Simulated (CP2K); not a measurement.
# CH4S (methanethiol) at revPBE-D3(BJ)/TZV2P-MOLOPT-PBE-GTH (core potential)

What is the vertical singlet–triplet gap of CH4S (methanethiol) at revPBE-D3(BJ)/TZV2P-MOLOPT-PBE-GTH (core potential)? 

The results are computed with CP2K 2026.2.

2 further runs of the same task are left out: 2 set aside as unsound or not needed.

**Measured values to compare with.**

From NIST CCCBDB, for the gas: dipole moment 1.52 D.

The results are compared with them further down.

## 1. Starting point

CH4S: 6 atoms, total charge 0, spin state singlet. SMILES: `CS`. Geometry: relaxed at PBE0-D4/def2-TZVP.

Bond lengths: C1–S2 1.806 Å, C1–H3 1.089 Å, C1–H4 1.090 Å, C1–H5 1.089 Å, S2–H6 1.342 Å. Angles: C1–S2–H6 97.1°, S2–C1–H3 111.5°, S2–C1–H4 106.2°, S2–C1–H5 111.5°, H3–C1–H4 108.6°, H3–C1–H5 110.3°, H4–C1–H5 108.6°.

## 2. A single-point energy at revPBE-D3(BJ)/TZV2P-MOLOPT-PBE-GTH (core potential)

Input file job.inp:

```
&GLOBAL
    PROJECT_NAME job
    RUN_TYPE ENERGY
    PRINT_LEVEL MEDIUM
&END GLOBAL
&FORCE_EVAL
    METHOD QUICKSTEP
    &DFT
        BASIS_SET_FILE_NAME BASIS_MOLOPT_UZH
        POTENTIAL_FILE_NAME POTENTIAL_UZH
        CHARGE 0
        MULTIPLICITY 1
        &QS
            METHOD GPW
            EPS_DEFAULT 1.0E-10
        &END QS
        &MGRID
            CUTOFF 400
            REL_CUTOFF 50
            NGRIDS 4
        &END MGRID
        &POISSON
            PERIODIC NONE
            POISSON_SOLVER MULTIPOLE
        &END POISSON
        &SCF
            SCF_GUESS ATOMIC
            EPS_SCF 1.0E-06
            MAX_SCF 100
            ADDED_MOS 5
            &DIAGONALIZATION
                ALGORITHM STANDARD
            &END DIAGONALIZATION
            &MIXING
                METHOD BROYDEN_MIXING
                ALPHA 0.4
                NBUFFER 8
            &END MIXING
        &END SCF
        &XC
            &XC_FUNCTIONAL
                &PBE
                    PARAMETRIZATION REVPBE
                &END PBE
            &END XC_FUNCTIONAL
            &VDW_POTENTIAL
                POTENTIAL_TYPE PAIR_POTENTIAL
                &PAIR_POTENTIAL
                    TYPE DFTD3(BJ)
                    PARAMETER_FILE_NAME dftd3.dat
                    REFERENCE_FUNCTIONAL revPBE
                    R_CUTOFF 15
                &END PAIR_POTENTIAL
            &END VDW_POTENTIAL
        &END XC
        &PRINT
            &MOMENTS
                PERIODIC F
                REFERENCE COM
                MAX_MOMENT 1
            &END MOMENTS
            &MO ON
                ENERGIES T
                OCCUPATION_NUMBERS T
                NDIGITS 6
                &EACH
                    QS_SCF 0
                &END EACH
                ADD_LAST NUMERIC
            &END MO
            &HIRSHFELD OFF
            &END HIRSHFELD
        &END PRINT
    &END DFT
    &SUBSYS
        &CELL
            ABC [angstrom] 8.7 9.7 9.4
            PERIODIC NONE
        &END CELL
        &COORD
            C     -0.144730    -0.282510    -0.375110
            S      0.565000     0.041950     1.253720
            H     -1.183620     0.040360    -0.430010
            H     -0.109440    -1.363350    -0.511920
            H      0.439040     0.186520    -1.166170
            H      0.433740     1.377050     1.229490
        &END COORD
        &TOPOLOGY
            &CENTER_COORDINATES
            &END CENTER_COORDINATES
        &END TOPOLOGY
        &KIND C
            BASIS_SET TZV2P-MOLOPT-PBE-GTH-q4
            POTENTIAL GTH-PBE-q4
        &END KIND
        &KIND S
            BASIS_SET TZV2P-MOLOPT-PBE-GTH-q6
            POTENTIAL GTH-PBE-q6
        &END KIND
        &KIND H
            BASIS_SET TZV2P-MOLOPT-PBE-GTH-q1
            POTENTIAL GTH-PBE-q1
        &END KIND
    &END SUBSYS
&END FORCE_EVAL
```

Command:

```console
$ OMP_NUM_THREADS=1 cp2k.psmp job.inp > job.out
```

Standard output:

```text
CP2K| version string:                                       CP2K version 2026.2
[...]
 GLOBAL| Method name                                                        CP2K
[...]
 GLOBAL| Run type                                                         ENERGY
[...]
 DFT| Spin restricted Kohn-Sham (RKS) calculation                            RKS
 DFT| Multiplicity                                                             1
[...]
 DFT| Charge                                                                   0
[...]
 FUNCTIONAL| PBE:
[...]
 QS| Method:                                                                 GPW
[...]
 QS| Density cutoff [a.u.]:                                                200.0
[...]
 QS| Relative density cutoff [a.u.]:                                        25.0
[...]
                             - Atoms:                                          6
[...]
                             - Spherical basis functions:                    114
[...]
 Number of electrons:                                                         14
[...]
     1 NoMix/Diag. 0.40E+00    0.7     0.89419130       -18.0131304001 -1.80E+01
[...]
    19 Broy./Diag. 0.40E+00    0.9     0.00000089       -18.3126669287  8.14E-08
  *** SCF run converged in    19 steps ***
[...]
  Overlap energy of the core charge distribution:               0.00000110024452
  Self energy of the core charge distribution:                -43.12986422466781
  Core Hamiltonian energy:                                     11.59211657469445
  Hartree energy:                                              18.69160470098345
  Exchange-correlation energy:                                 -5.45840257301236
  Dispersion energy:                                           -0.00812250697133
  Total energy:                                               -18.31266692872908
[...]
                     Mulliken Population Analysis
 #  Atom  Element  Kind  Atomic population                           Net charge
       1     C        1          3.874774                              0.125226
       2     S        2          6.279724                             -0.279724
       3     H        3          0.963382                              0.036618
       4     H        3          0.976372                              0.023628
       5     H        3          0.964009                              0.035991
       6     H        3          0.941739                              0.058261
 # Total charge                             14.000000                  0.000000
[...]
  Dipole moment [Debye]
    X= -0.6400051E+00 Y=  0.3706587E+00 Z= -0.1314736E+01  Total=      1.5084845
 ENERGY| Total FORCE_EVAL ( QS ) energy [hartree]            -18.312666928729080
[...]
```

Wall time 17 s (1 thread of Arm Neoverse V2, shared host); peak memory 1.2 GiB.

## 3. The triplet, same level

Input file molecule.inp:

```
&FORCE_EVAL
  METHOD QS
  &DFT
    BASIS_SET_FILE_NAME BASIS_MOLOPT_UZH
    POTENTIAL_FILE_NAME POTENTIAL_UZH
    MULTIPLICITY 3
    LSD T
    &QS
      METHOD GPW
      EPS_DEFAULT 1.0E-10
    &END QS
    ! real-space grids
    &MGRID
      CUTOFF 400
      REL_CUTOFF 50
      NGRIDS 4
    &END MGRID
    ! isolated system
    &POISSON
      PERIODIC NONE
      POISSON_SOLVER MULTIPOLE
    &END POISSON
    &SCF
      SCF_GUESS ATOMIC
      EPS_SCF 1.0E-06
      MAX_SCF 30
      &OT
        MINIMIZER DIIS
        PRECONDITIONER FULL_ALL
      &END OT
      &OUTER_SCF
        EPS_SCF 1.0E-06
        MAX_SCF 5
      &END OUTER_SCF
    &END SCF
    ! exchange and correlation
    &XC
      &XC_FUNCTIONAL
        &PBE
          PARAMETRIZATION REVPBE
        &END PBE
      &END XC_FUNCTIONAL
      &VDW_POTENTIAL
        POTENTIAL_TYPE PAIR_POTENTIAL
        &PAIR_POTENTIAL
          TYPE DFTD3(BJ)
          PARAMETER_FILE_NAME dftd3.dat
          REFERENCE_FUNCTIONAL revPBE
          R_CUTOFF 15
        &END PAIR_POTENTIAL
      &END VDW_POTENTIAL
    &END XC
    &PRINT
      &MOMENTS
        PERIODIC F
        REFERENCE COM
        MAX_MOMENT 1
      &END MOMENTS
      &MO_CUBES
        NLUMO 1
        NHOMO -1
        WRITE_CUBE F
      &END MO_CUBES
      &HIRSHFELD OFF
      &END HIRSHFELD
    &END PRINT
  &END DFT
  ! atoms, cell and kinds
  &SUBSYS
    ! vacuum box
    &CELL
      ABC 8.7 9.7 9.4
      PERIODIC NONE
    &END CELL
    &COORD
      C     -0.144730    -0.282510    -0.375110
      S      0.565000     0.041950     1.253720
      H     -1.183620     0.040360    -0.430010
      H     -0.109440    -1.363350    -0.511920
      H      0.439040     0.186520    -1.166170
      H      0.433740     1.377050     1.229490
    &END COORD
    &TOPOLOGY
      &CENTER_COORDINATES
      &END CENTER_COORDINATES
    &END TOPOLOGY
    &KIND C
      BASIS_SET TZV2P-MOLOPT-PBE-GTH-q4
      POTENTIAL GTH-PBE-q4
    &END KIND
    &KIND S
      BASIS_SET TZV2P-MOLOPT-PBE-GTH-q6
      POTENTIAL GTH-PBE-q6
    &END KIND
    &KIND H
      BASIS_SET TZV2P-MOLOPT-PBE-GTH-q1
      POTENTIAL GTH-PBE-q1
    &END KIND
  &END SUBSYS
&END FORCE_EVAL
&GLOBAL
  PROJECT molecule
  RUN_TYPE ENERGY
  PRINT_LEVEL MEDIUM
&END GLOBAL
```

Command:

```console
$ OMP_NUM_THREADS=1 cp2k.psmp -i molecule.inp > molecule.out 2>&1
```

Standard output:

```text
CP2K| version string:                                       CP2K version 2026.2
[...]
 GLOBAL| Method name                                                        CP2K
[...]
 GLOBAL| Run type                                                         ENERGY
[...]
 DFT| Spin unrestricted (spin-polarized) Kohn-Sham calculation               UKS
 DFT| Multiplicity                                                             3
[...]
 DFT| Charge                                                                   0
[...]
 FUNCTIONAL| PBE:
[...]
 QS| Method:                                                                 GPW
[...]
 QS| Density cutoff [a.u.]:                                                200.0
[...]
 QS| Relative density cutoff [a.u.]:                                        25.0
[...]
                             - Atoms:                                          6
[...]
                             - Spherical basis functions:                    114
[...]
 Number of electrons:                                                          8
[...]
     1 OT DIIS     0.15E+00    1.2     0.06551033       -16.9188553254 -1.69E+01
[...]
    10 OT DIIS     0.15E+00    1.3     0.00000087       -18.1283505089 -3.76E-09
  *** SCF run converged in    10 steps ***
[...]
  Overlap energy of the core charge distribution:               0.00000110024452
  Self energy of the core charge distribution:                -43.12986422466781
  Core Hamiltonian energy:                                     11.74422817335839
  Hartree energy:                                              18.72381752465774
  Exchange-correlation energy:                                 -5.45841057555968
  Dispersion energy:                                           -0.00812250697133
  Total energy:                                               -18.12835050893817
[...]
                     Mulliken Population Analysis
 #  Atom  Element  Kind  Atomic population (alpha,beta) Net charge  Spin moment
       1     C        1         2.006199     1.879498     0.114302     0.126701
       2     S        2         3.827686     2.302142    -0.129828     1.525544
       3     H        3         0.494498     0.458325     0.047177     0.036172
       4     H        3         0.472259     0.491064     0.036677    -0.018805
       5     H        3         0.494522     0.458169     0.047308     0.036353
       6     H        3         0.704836     0.410801    -0.115637     0.294035
 # Total charge and spin        8.000000     6.000000     0.000000     2.000000
[...]
  Dipole moment [Debye]
    X= -0.4628439E+00 Y= -0.2728516E+00 Z= -0.1069041E+01  Total=      1.1964619
[...]
 WARNING : did not converge in ot_eigensolver
 number of iterations          299  exceeded maximum
 current gradient / target gradient   3.4904271853199848E-004  /    1.0000000000000001E-005
[...]
 HOMO - LUMO gap [eV] :    2.550629
 ENERGY| Total FORCE_EVAL ( QS ) energy [hartree]            -18.128350508938169
[...]
```

Wall time 54 s (1 thread of Arm Neoverse V2, shared host); peak memory 0.86 GiB.

## 4. What came out

Level: revPBE-D3(BJ)/TZV2P-MOLOPT-PBE-GTH (core potential).

| quantity | value |
| --- | --- |
| singlet: total energy | -18.31267 Eh |
| singlet: dipole moment | 1.51 D |
| singlet: HOMO energy | -5.43 eV |
| singlet: LUMO energy | -0.10 eV |
| singlet: HOMO–LUMO gap | 5.34 eV |
| singlet: dispersion energy | -21.33 kJ/mol |
| triplet: total energy | -18.12835 Eh |
| triplet: dipole moment | 1.20 D |
| triplet: HOMO energy (highest over α and β) | -0.88 eV |
| triplet: dispersion energy | -21.33 kJ/mol |
| triplet: ⟨S²⟩ | 2.005 |
| vertical energy of the triplet above the singlet | 5.016 eV |

At this shape the triplet lies 5.02 eV (484 kJ/mol) above the singlet. At revPBE-D3(BJ)/TZV2P-MOLOPT-PBE-GTH: The measured dipole moment is 1.52 D (NIST CCCBDB); the computed value is 0.01 D (0.8 %) too low.
